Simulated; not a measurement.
Lattice thermal conductivity (direction average) of AlP in the zinc blende structure from the linearised phonon Boltzmann equation (three-phonon plus isotope scattering), DFT at the LDA level; third-order constants from a 54-atom supercell out to 5.0 Å, harmonic mesh 6×6×6, k mesh 6×6×6, scattering mesh 17×17×17. Dynamical quadrupoles are not included, which affects long acoustic waves in this non-centrosymmetric crystal.

```tsv
T (K)	κ (W/m/K)
200	150
250	110
300	87.5
400	62.6
500	49.0
600	40.4
800	30.0
1000	?
```

**Question.** Fit a power law y = A x^b to κ (y) against T (x) over the rows shown, predict the withheld row, and say how far to trust it.

**Answer.** With u = ln x and v = ln y, the means are 5.973 and 4.187, Σ(u−ū)(v−v̄) = -1.703 and Σ(u−ū)² = 1.476, so the slope is -1.15 and the intercept 11.08. The largest residual of the fit is 6.6. At x = 1000 it predicts 22.4; the computed value is 23.9, so the extrapolation misses by -1.5 (-6.2 %). The form of the fit is imposed, not derived, and one withheld row is a single test of it.

Computed at 300 K against measurement: lattice thermal conductivity 88 computed, 90 measured W/(m K) (-3 %; Cormac Toher, Corey Oses, Jose J. Plata et al., Physical Review Materials (2017), arXiv:1611.05714).  

Supercell, cutoff and meshes were set by a common rule and not converged for this crystal in particular.

Whether this phase is the stable one at each condition was not tested.
